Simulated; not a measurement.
# BNHS (quartet): wave-function methods side by side at distance B1–S2 = 1.717 Å, cc-pVDZ

How much of the correlation energy of BNHS (quartet) does each wave-function method recover here?

Program: an electronic-structure code, Gaussian basis. Level of theory: cc-pVDZ, core rule «outside noble gas», up to 7 orbitals frozen. These are calculated values, not measurements.

To be run: UHF; CCSD(T) on ROHF; CCSD(T) on UHF; BCCD(T) on ROHF; CISD; CCSDT(Q) on ROHF; CCSDT(Q) on UHF; CASSCF and MRCISD+Q, 5 electrons in 5 orbitals; CASSCF and NEVPT2, 5 electrons in 5 orbitals; CASSCF and NEVPT2, 11 electrons in 11 orbitals.

42 further runs of the same task are left out: 5 for a known fault of the program, 1 for a mislabelled method, 29 that didn't finish, 7 set aside as unsound or not needed.

### 1 The system

The geometry derives from a PBE0/def2-TZVP stationary point (not a proven minimum). One bond is set to the value named and the two fragments are kept rigid.

4 atoms, charge 0, spin multiplicity 4.

Atoms are counted from 1 here; the program's logs count them from 0.

Bond lengths: B1–S2 1.717 Å, S2–N3 1.651 Å, N3–H4 1.029 Å. Angles: B1–S2–N3 108.3°, S2–N3–H4 104.0°.

As a file:

```xyz
4
charge 0, multiplicity 4
B     0.0000   -0.6405    1.4673
S     0.0000    0.4224    0.1187
N     0.0000   -0.4876   -1.2591
H     0.0000    0.2082   -2.0173
```

In the tables R marks a restricted open-shell determinant and U an unrestricted one; 'pair' is the active space of 5 electrons in 5 orbitals; 'valence' is the active space of 11 electrons in 11 orbitals; energies count from the table's Hartree-Fock row.

### 2 UHF

File in.yaml:

```yaml
crystal:
  periodic: [false, false, false]
  atoms:
    - {symbol: B, position_ang: [0.000000, -0.640544, 1.467262]}
    - {symbol: S, position_ang: [0.000000, 0.422404, 0.118737]}
    - {symbol: N, position_ang: [0.000000, -0.487577, -1.259149]}
    - {symbol: H, position_ang: [0.000000, 0.208234, -2.017340]}
basis:
  gaussian: {orbitals: cc-pVDZ}
magnetization: {spin_polarized: true, initial_magnetization: 3}
hamiltonian: {xc: hf}
output: {orbitals: {seedname: orbitals}}
```

The run is started by

```
> dft run in.yaml --threads 1 --pin off --events-out ev --progress --plain --max-ram 2393MiB
```

The log of the run:

```text
Functional definition: HF
  name "HF"
  cite "Fock, Z. Phys. 61, 126 (1930) doi:10.1007/BF01340294"
  parent pbe
  exchange = exact_x
  correlation = 0
506 factors; integrals over basis functions are off by at most 1.2e-3 eV
mean field evaluation 1: about -12978.0175 eV, gradient 1.8e1 eV
mean field evaluation 2: about -12978.1088 eV, gradient 1.8e1 eV
mean field evaluation 4: about -12981.3983 eV, gradient 4.8e0 eV
mean field evaluation 8: about -12982.4022 eV, gradient 5.6e-1 eV
mean field evaluation 16: about -12982.4147 eV, gradient 2.2e-5 eV
mean field evaluation 32: about -12980.9003 eV, gradient 6.6e-1 eV
mean field evaluation 64: about -12980.9065 eV, gradient 2.6e-5 eV
mean field -12982.41470840 eV, -477.0949407370 hartree, gradient 2.2e-5 eV, S^2 3.805225; 4 other end points of the search recorded, 0 dependent functions left out
reference -12982.41470840 eV, -477.0949407370 hartree; 16, 13 occupied and 35, 38 virtual orbitals, 506 factors
Total energy: -12982.41470840 eV, -477.0949407370 hartree
```

Wall time 3.9 s (1 thread of AMD EPYC, shared host).

From the report: ⟨S²⟩ of the determinant 3.805 (pure quartet: 3.75).

### 3 CCSD(T) on ROHF

in.yaml, as its differences from that of step 2:

```diff
@@ -9,4 +9,4 @@
   gaussian: {orbitals: cc-pVDZ}
-magnetization: {spin_polarized: true, initial_magnetization: 3}
-hamiltonian: {xc: hf}
-output: {orbitals: {seedname: orbitals}}
+magnetization: {spin_polarized: false, initial_magnetization: 3}
+correlation: {method: ccsd_t, electrons: outside_noble_gas}
+output: {forces: true}
```

Same command.

The log of the run, cut to the lines that bear on the results:

```text
Functional definition: HF
  name "HF"
  cite "Fock, Z. Phys. 61, 126 (1930) doi:10.1007/BF01340294"
  parent pbe
[...]
506 factors; integrals over basis functions are off by at most 1.2e-3 eV
[...]
mean field -12982.13051437 eV, -477.0844967990 hartree, gradient 1.6e-6 eV, S^2 3.750000; 9 other end points of the search recorded, 0 dependent functions left out
[...]
determinant -12982.13051437 eV, -477.0844967990 hartree, with singles and doubles -12991.61442408 eV, -477.4330240523 hartree
determinant -12980.69760041 eV, -477.0318381821 hartree, with singles and doubles -12989.96862358 eV, -477.3725419994 hartree
determinant -12979.83996007 eV, -477.0003204810 hartree, with singles and doubles -12989.28725250 eV, -477.3475020744 hartree
determinant -12978.17463103 eV, -476.9391207677 hartree, with singles and doubles -12987.39367152 eV, -477.2779142567 hartree
7 core orbitals not correlated: weight in the atoms' cores, before any rotation towards them, 1.000 or more for the frozen orbitals, at most 0.000 for the correlated occupied ones
reference -12982.13051437 eV, -477.0844967990 hartree; 9, 6 occupied and 35, 38 virtual orbitals, 506 factors
second order -8.32782554 eV of doubles, -0.14787961 eV of singles
cycle   1  -9.48469255 eV  change   -7.8e-4 eV  update   3.1e-3
[...]
cycle  12  -9.48930196 eV  change    8.2e-7 eV  update   5.3e-7
perturbative correction -0.34657741 eV, -0.0127364849 hartree
[...]
Total energy: -12991.96639374 eV, -477.4459586988 hartree
Atom 0 at     0.000000    -0.640544     1.467262 Å, force    -0.000000    -0.723012     0.823217 eV/Å
Atom 1 at     0.000000     0.422404     0.118737 Å, force     0.000000     1.694618     0.437868 eV/Å
Atom 2 at     0.000000    -0.487577    -1.259149 Å, force     0.000000    -1.379600    -0.947632 eV/Å
Atom 3 at     0.000000     0.208234    -2.017340 Å, force    -0.000000     0.407994    -0.313452 eV/Å
Dipole moment:     0.000000     0.317392    -0.161812 e Å
```

It took 37 s on 1 thread of AMD EPYC, shared host.

From the report: correlation -9.8359 eV; T1 0.046; largest double amplitude 0.04.

### 4 CCSD(T) on UHF

in.yaml, as its differences from that of step 3:

```diff
@@ -9,3 +9,3 @@
   gaussian: {orbitals: cc-pVDZ}
-magnetization: {spin_polarized: false, initial_magnetization: 3}
+magnetization: {spin_polarized: true, initial_magnetization: 3}
 correlation: {method: ccsd_t, electrons: outside_noble_gas}
```

Launched as before.

The log of the run, cut to the lines that bear on the results:

```text
Functional definition: HF
  name "HF"
  cite "Fock, Z. Phys. 61, 126 (1930) doi:10.1007/BF01340294"
  parent pbe
[...]
506 factors; integrals over basis functions are off by at most 1.2e-3 eV
[...]
mean field -12982.41470840 eV, -477.0949407370 hartree, gradient 7.6e-6 eV, S^2 3.805225; 6 other end points of the search recorded, 0 dependent functions left out
determinant -12982.41470840 eV, -477.0949407370 hartree, with singles and doubles -12991.62234902 eV, -477.4333152886 hartree
determinant -12980.90653057 eV, -477.0395162241 hartree, with singles and doubles -12989.97413561 eV, -477.3727445630 hartree
determinant -12980.04702921 eV, -477.0079301315 hartree, with singles and doubles -12989.29278728 eV, -477.3477054737 hartree
7 core orbitals not correlated: weight in the atoms' cores, before any rotation towards them, 1.000 or more for the frozen orbitals, at most 0.000 for the correlated occupied ones
reference -12982.41470840 eV, -477.0949407370 hartree; 9, 6 occupied and 35, 38 virtual orbitals, 506 factors
second order -8.21612372 eV of doubles, -0.00000000 eV of singles
cycle   1  -9.20853856 eV  change   -9.0e-4 eV  update   2.8e-3
[...]
cycle  12  -9.21261987 eV  change    1.1e-6 eV  update   6.1e-7
perturbative correction -0.33764040 eV, -0.0124080559 hartree
[...]
Total energy: -12991.96496867 eV, -477.4459063285 hartree
Atom 0 at     0.000000    -0.640544     1.467262 Å, force     0.000000    -0.722096     0.819496 eV/Å
Atom 1 at     0.000000     0.422404     0.118737 Å, force     0.000000     1.696878     0.443042 eV/Å
Atom 2 at     0.000000    -0.487577    -1.259149 Å, force    -0.000000    -1.381236    -0.951247 eV/Å
Atom 3 at     0.000000     0.208234    -2.017340 Å, force     0.000000     0.406454    -0.311291 eV/Å
Dipole moment:    -0.000000     0.316274    -0.160929 e Å
```

Run time: 33 s. Hardware: 1 thread of AMD EPYC, shared host.

From the report: ⟨S²⟩ of the determinant 3.805 (pure quartet: 3.75); correlation -9.5503 eV; T1 0.033; largest double amplitude 0.04.

### 5 BCCD(T) on ROHF

in.yaml, as its differences from that of step 4:

```diff
@@ -9,4 +9,3 @@
   gaussian: {orbitals: cc-pVDZ}
-magnetization: {spin_polarized: true, initial_magnetization: 3}
-correlation: {method: ccsd_t, electrons: outside_noble_gas}
-output: {forces: true}
+magnetization: {spin_polarized: false, initial_magnetization: 3}
+correlation: {method: bccd_t, electrons: outside_noble_gas}
```

The command is unchanged.

The log of the run, cut to the lines that bear on the results:

```text
Functional definition: HF
  name "HF"
  cite "Fock, Z. Phys. 61, 126 (1930) doi:10.1007/BF01340294"
  parent pbe
[...]
506 factors; integrals over basis functions are off by at most 1.2e-3 eV
[...]
mean field -12982.13051437 eV, -477.0844967990 hartree, gradient 1.6e-6 eV, S^2 3.750000; 9 other end points of the search recorded, 0 dependent functions left out
[...]
determinant -12982.13051437 eV, -477.0844967990 hartree, with singles and doubles -12991.61442408 eV, -477.4330240523 hartree
determinant -12980.69760041 eV, -477.0318381821 hartree, with singles and doubles -12989.96862358 eV, -477.3725419994 hartree
determinant -12979.83996007 eV, -477.0003204810 hartree, with singles and doubles -12989.28725250 eV, -477.3475020744 hartree
determinant -12978.17463103 eV, -476.9391207677 hartree, with singles and doubles -12987.39367152 eV, -477.2779142567 hartree
7 core orbitals not correlated: weight in the atoms' cores, before any rotation towards them, 1.000 or more for the frozen orbitals, at most 0.000 for the correlated occupied ones
reference -12982.13051437 eV, -477.0844967990 hartree; 9, 6 occupied and 35, 38 virtual orbitals, 506 factors
second order -8.32782554 eV of doubles, -0.14787961 eV of singles
cycle   1  -9.45519892 eV  change    2.9e-2 eV  update   2.1e-2
[...]
cycle  11  -9.45788137 eV  change   -1.4e-6 eV  update   1.5e-5
perturbative correction -0.38253290 eV, -0.0140578249 hartree
Total energy: -12991.97092864 eV, -477.4461253534 hartree
```

Run time: 28 s. Hardware: 1 thread of AMD EPYC, shared host.

From the report: correlation -9.8404 eV; largest double amplitude 0.04.

### 6 CISD

in.yaml, as its differences from that of step 5:

```diff
@@ -10,2 +10,2 @@
 magnetization: {spin_polarized: false, initial_magnetization: 3}
-correlation: {method: bccd_t, electrons: outside_noble_gas}
+correlation: {active_space: {ras: {orbitals: [6, 3, 35], electrons: 15, max_holes: 2, max_particles: 2}, fixed_orbitals: true}}
```

The command is unchanged.

The log of the run:

```text
Functional definition: HF
  name "HF"
  cite "Fock, Z. Phys. 61, 126 (1930) doi:10.1007/BF01340294"
  parent pbe
  exchange = exact_x
  correlation = 0
506 factors; integrals over basis functions are off by at most 1.2e-3 eV
mean field evaluation 1: about -12978.1945 eV, gradient 2.2e1 eV
mean field evaluation 2: about -12978.2816 eV, gradient 2.2e1 eV
mean field evaluation 4: about -12981.5027 eV, gradient 4.7e0 eV
mean field evaluation 8: about -12982.1189 eV, gradient 1.3e0 eV
mean field evaluation 16: about -12982.1305 eV, gradient 1.5e-6 eV
mean field evaluation 32: about -12978.3973 eV, gradient 1.7e0 eV
mean field evaluation 64: about -12982.1295 eV, gradient 3.3e-1 eV
mean field -12982.13051437 eV, -477.0844967990 hartree, gradient 1.6e-6 eV, S^2 3.750000; 8 other end points of the search recorded, 0 dependent functions left out
reference -12982.13051437 eV, -477.0844967990 hartree; 16, 13 occupied and 35, 38 virtual orbitals, 506 factors
state -12990.61304089 eV, -477.3962238988 hartree
Total energy: -12990.61304089 eV, -477.3962238988 hartree
```

Run time: 77 s. Hardware: 1 thread of AMD EPYC, shared host.

From the report: 293,138 determinants.

### 7 CCSDT(Q) on ROHF

in.yaml, as its differences from that of step 6:

```diff
@@ -10,2 +10,2 @@
 magnetization: {spin_polarized: false, initial_magnetization: 3}
-correlation: {active_space: {ras: {orbitals: [6, 3, 35], electrons: 15, max_holes: 2, max_particles: 2}, fixed_orbitals: true}}
+correlation: {method: ccsdt_q, electrons: outside_noble_gas}
```

The command is unchanged.

The log of the run, cut to the lines that bear on the results:

```text
Functional definition: HF
  name "HF"
  cite "Fock, Z. Phys. 61, 126 (1930) doi:10.1007/BF01340294"
  parent pbe
[...]
989 factors; integrals over basis functions are off by at most 1.5e-7 eV
[...]
mean field -12982.13062598 eV, -477.0845009007 hartree, gradient 1.5e-6 eV, S^2 3.750000; 9 other end points of the search recorded, 0 dependent functions left out
[...]
determinant -12982.13062598 eV, -477.0845009007 hartree, with singles and doubles -12991.61453255 eV, -477.4330280387 hartree
determinant -12980.69771994 eV, -477.0318425748 hartree, with singles and doubles -12989.96874342 eV, -477.3725464037 hartree
determinant -12979.84007419 eV, -477.0003246749 hartree, with singles and doubles -12989.28736542 eV, -477.3475062240 hartree
determinant -12978.17475274 eV, -476.9391252403 hartree, with singles and doubles -12987.39379892 eV, -477.2779189385 hartree
7 core orbitals not correlated: weight in the atoms' cores, before any rotation towards them, 1.000 or more for the frozen orbitals, at most 0.000 for the correlated occupied ones
reference -12982.13062598 eV, -477.0845009007 hartree; 9, 6 occupied and 35, 38 virtual orbitals, 989 factors
second order -8.32784851 eV of doubles, -0.14787941 eV of singles
cycle   1  -8.98787479 eV  change   -5.1e-1 eV  update   1.1e-1
[...]
cycle  24  -9.88093504 eV  change   -7.0e-7 eV  update   6.3e-7
perturbative correction -0.03045109 eV, -0.0011190568 hartree
Total energy: -12992.04201211 eV, -477.4487376226 hartree
```

Wall time 4.5 min (1 thread of AMD EPYC, shared host); peak memory 1 GiB.

From the report: correlation -9.9114 eV; T1 0.049; largest double amplitude 0.06.

[end of part 1 of 2]
